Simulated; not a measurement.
# AlLiH (doublet): one geometry, many settings at scale of all distances = 1.522, part 2 of 2

Gaussian basis; the settings change from run to run. Earlier steps stand in the parts before.

## 7. CCSDT on UHF/cc-pVDZ

in.yaml reads:

```yaml
crystal:
  periodic: [false, false, false]
  atoms:
    - {symbol: Al, position_ang: [0.000000, -0.126594, 0.740296]}
    - {symbol: Li, position_ang: [0.000000, 0.270015, -3.253112]}
    - {symbol: H, position_ang: [0.000000, 1.529377, 2.585003]}
basis:
  gaussian: {orbitals: cc-pVDZ}
magnetization: {spin_polarized: true, initial_magnetization: 1}
correlation: {method: ccsdt, electrons: valence}
accuracy: high
```

Run with:

```bash
dft run in.yaml --threads 1 --pin off --events-out ev --progress --plain --max-ram 2393MiB
```

Output:

```text
Functional definition: HF
  name "HF"
  cite "Fock, Z. Phys. 61, 126 (1930) doi:10.1007/BF01340294"
  parent pbe
  exchange = exact_x
  correlation = 0
722 factors; integrals over basis functions are off by at most 3.3e-9 eV
mean field evaluation 1: about -6797.3696 eV, gradient 6.4e0 eV
mean field evaluation 2: about -6797.3735 eV, gradient 6.4e0 eV
mean field evaluation 4: about -6798.2830 eV, gradient 7.1e-1 eV
mean field evaluation 8: about -6798.3141 eV, gradient 1.8e-1 eV
mean field evaluation 16: about -6798.3550 eV, gradient 4.3e-2 eV
mean field evaluation 32: about -6798.3141 eV, gradient 1.8e-1 eV
mean field evaluation 64: about -6797.5886 eV, gradient 3.7e0 eV
mean field evaluation 96: about -6797.6611 eV, gradient 6.0e-3 eV
mean field evaluation 128: about -6794.8757 eV, gradient 5.3e0 eV
mean field evaluation 160: about -6797.1692 eV, gradient 2.0e0 eV
mean field evaluation 192: about -6796.8698 eV, gradient 1.0e-1 eV
mean field evaluation 224: about -6796.7655 eV, gradient 1.9e-1 eV
mean field evaluation 256: about -6796.7428 eV, gradient 3.7e-1 eV
mean field evaluation 288: about -6796.4954 eV, gradient 1.3e-1 eV
mean field evaluation 320: about -6796.7906 eV, gradient 2.8e0 eV
mean field evaluation 352: about -6795.9493 eV, gradient 7.6e-2 eV
mean field evaluation 384: about -6797.7347 eV, gradient 2.9e-4 eV
mean field evaluation 416: about -6795.8432 eV, gradient 4.4e-3 eV
mean field evaluation 448: about -6795.6626 eV, gradient 1.2e-2 eV
mean field evaluation 480: about -6794.5480 eV, gradient 5.6e0 eV
mean field evaluation 512: about -6797.6611 eV, gradient 1.5e-4 eV
mean field evaluation 544: about -6798.3111 eV, gradient 4.4e-2 eV
mean field evaluation 576: about -6795.7693 eV, gradient 2.3e-1 eV
mean field -6798.35498191 eV, -249.8349374948 hartree, gradient 4.7e-8 eV, S^2 1.022978; 19 other end points of the search recorded, 0 dependent functions left out
determinant -6798.35498191 eV, -249.8349374948 hartree, with singles and doubles -6800.50815388 eV, -249.9140651050 hartree
determinant -6798.33180080 eV, -249.8340856045 hartree, with singles and doubles -6800.50512498 eV, -249.9139537950 hartree
determinant -6797.73468117 eV, -249.8121418628 hartree, with singles and doubles -6799.32580048 eV, -249.8706144191 hartree
determinant -6797.66112941 eV, -249.8094388856 hartree, with singles and doubles -6799.19672383 eV, -249.8658709397 hartree
determinant -6797.58915988 eV, -249.8067940543 hartree, with singles and doubles -6800.11397423 eV, -249.8995792700 hartree
determinant -6797.50174739 eV, -249.8035817045 hartree, with singles and doubles -6798.97263729 eV, -249.8576359112 hartree
determinant -6797.45444588 eV, -249.8018434061 hartree, with singles and doubles -6798.88389698 eV, -249.8543747650 hartree
determinant -6796.87568583 eV, -249.7805743666 hartree, with singles and doubles -6799.05311391 eV, -249.8605933724 hartree
determinant -6796.48751277 eV, -249.7663092695 hartree, with singles and doubles -6798.56710325 eV, -249.8427328103 hartree
determinant -6795.94958914 eV, -249.7465409410 hartree, with singles and doubles -6798.13389631 eV, -249.8268127486 hartree
determinant -6795.84325573 eV, -249.7426332601 hartree, with singles and doubles -6797.37347216 eV, -249.7988676766 hartree
determinant -6795.66258807 eV, -249.7359938462 hartree, with singles and doubles -6797.13039695 eV, -249.7899348276 hartree
determinant -6798.35498191 eV, -249.8349374948 hartree, with singles and doubles -6800.51324027 eV, -249.9142520264 hartree
determinant -6798.33180080 eV, -249.8340856045 hartree, with singles and doubles -6800.51040838 eV, -249.9141479564 hartree
determinant -6797.58915988 eV, -249.8067940543 hartree, with singles and doubles -6800.41900817 eV, -249.9107890605 hartree
determinant -6798.31103216 eV, -249.8333223710 hartree, with singles and doubles -6800.52009580 eV, -249.9145039625 hartree
determinant -6798.31103216 eV, -249.8333223710 hartree, with singles and doubles -6800.52110262 eV, -249.9145409623 hartree
5 core orbitals not correlated: weight in the atoms' cores, before any rotation towards them, 1.000 or more for the frozen orbitals, at most 0.000 for the correlated occupied ones
reference -6798.35498191 eV, -249.8349374948 hartree; 4, 3 occupied and 28, 29 virtual orbitals, 722 factors
second order -1.29917749 eV of doubles, -0.00000000 eV of singles
cycle   1  -1.68083822 eV  change   -3.8e-1 eV  update   8.7e-2
cycle   2  -2.02866565 eV  change   -3.5e-1 eV  update   5.7e-2
cycle   3  -2.13351424 eV  change   -1.0e-1 eV  update   3.5e-2
cycle   4  -2.22246771 eV  change   -8.9e-2 eV  update   2.3e-2
cycle   5  -2.24489025 eV  change   -2.2e-2 eV  update   1.3e-2
cycle   6  -2.25033747 eV  change   -5.4e-3 eV  update   6.0e-3
cycle   7  -2.25484190 eV  change   -4.5e-3 eV  update   3.3e-3
cycle   8  -2.25702771 eV  change   -2.2e-3 eV  update   1.7e-3
cycle   9  -2.25657815 eV  change    4.5e-4 eV  update   9.6e-4
cycle  10  -2.25645596 eV  change    1.2e-4 eV  update   6.0e-4
cycle  11  -2.25676801 eV  change   -3.1e-4 eV  update   3.3e-4
cycle  12  -2.25679612 eV  change   -2.8e-5 eV  update   2.0e-4
cycle  13  -2.25686710 eV  change   -7.1e-5 eV  update   1.3e-4
cycle  14  -2.25679875 eV  change    6.8e-5 eV  update   9.8e-5
cycle  15  -2.25675239 eV  change    4.6e-5 eV  update   7.3e-5
cycle  16  -2.25674792 eV  change    4.5e-6 eV  update   5.1e-5
cycle  17  -2.25677007 eV  change   -2.2e-5 eV  update   2.8e-5
cycle  18  -2.25679560 eV  change   -2.6e-5 eV  update   1.6e-5
cycle  19  -2.25681030 eV  change   -1.5e-5 eV  update   1.1e-5
cycle  20  -2.25681537 eV  change   -5.1e-6 eV  update   7.5e-6
cycle  21  -2.25681358 eV  change    1.8e-6 eV  update   5.0e-6
cycle  22  -2.25680985 eV  change    3.7e-6 eV  update   3.2e-6
cycle  23  -2.25680801 eV  change    1.8e-6 eV  update   2.1e-6
cycle  24  -2.25680827 eV  change   -2.6e-7 eV  update   1.4e-6
cycle  25  -2.25680875 eV  change   -4.8e-7 eV  update   9.9e-7
cycle  26  -2.25680934 eV  change   -5.9e-7 eV  update   7.3e-7
cycle  27  -2.25680941 eV  change   -7.0e-8 eV  update   4.6e-7
cycle  28  -2.25680923 eV  change    1.7e-7 eV  update   3.3e-7
cycle  29  -2.25680910 eV  change    1.3e-7 eV  update   2.5e-7
cycle  30  -2.25680909 eV  change    2.4e-9 eV  update   1.8e-7
cycle  31  -2.25680905 eV  change    4.1e-8 eV  update   1.2e-7
cycle  32  -2.25680914 eV  change   -9.2e-8 eV  update   8.1e-8
cycle  33  -2.25680920 eV  change   -5.9e-8 eV  update   5.4e-8
cycle  34  -2.25680919 eV  change    1.3e-8 eV  update   4.5e-8
cycle  35  -2.25680921 eV  change   -2.1e-8 eV  update   3.0e-8
cycle  36  -2.25680924 eV  change   -2.4e-8 eV  update   2.1e-8
cycle  37  -2.25680924 eV  change   -5.2e-9 eV  update   1.2e-8
cycle  38  -2.25680924 eV  change   6.4e-10 eV  update   7.2e-9
cycle  39  -2.25680924 eV  change    1.1e-9 eV  update   4.5e-9
cycle  40  -2.25680924 eV  change   6.4e-10 eV  update   2.9e-9
cycle  41  -2.25680924 eV  change   8.1e-12 eV  update   2.0e-9
cycle  42  -2.25680924 eV  change   3.9e-10 eV  update   1.0e-9
cycle  43  -2.25680924 eV  change   4.3e-10 eV  update  5.9e-10
cycle  44  -2.25680924 eV  change   4.9e-10 eV  update  3.4e-10
cycle  45  -2.25680924 eV  change   2.7e-10 eV  update  2.0e-10
Total energy: -6800.61179115 eV, -249.9178737045 hartree
```

It took 14 s on 1 thread of Intel Xeon at 2.60GHz, shared host.

From the report: ⟨S²⟩ of the determinant 1.023 (pure doublet: 0.75); correlation -2.2568 eV; T1 0.080; largest double amplitude 0.16.

## 8. The runs in one table

Where basis and cores are those of an earlier FCI/cc-pVDZ run (-6800.6084 eV), and the records show the same count of frozen orbitals and kind of state, the miss against it is given; a blank cell means that this couldn't be shown. † marks a result that the program doubts.

```
                                level         correlated  functions  energy (eV)  from FCI (meV)    time
                   MP2 on ROHF/STO-3G            valence         15   -6714.6667                  0.24 s
CCSD on ROHF/cc-pVDZ (relativity set)  outside noble gas         37   -6811.2840                  0.87 s
         NEVPT4(SD)(7,7)/def2-mTZVP †            valence         33   -6800.5501                   3.9 s
             CCSDT(Q) on ROHF/cc-pVDZ  outside noble gas         37   -6800.6079             0.5   7.5 s
             CCSDT on UHF/aug-cc-pVDZ  outside noble gas         59   -6800.7981                    14 s
                 CCSDT on UHF/cc-pVDZ            valence         37   -6800.6118                    14 s
```

## 9. What came out

This closing draws on all 2 parts.

```
quantity                           value
    runs                               6
quickest      MP2 on ROHF/STO-3G, 0.24 s
 slowest  CCSDT on UHF/aug-cc-pVDZ, 14 s
```

**Reading.** Total energies in different bases, with other cores or another treatment of relativity can't be set against each other. CCSDT on UHF/aug-cc-pVDZ took 56 times as long as MP2 on ROHF/STO-3G; the jobs differ in more than the method.
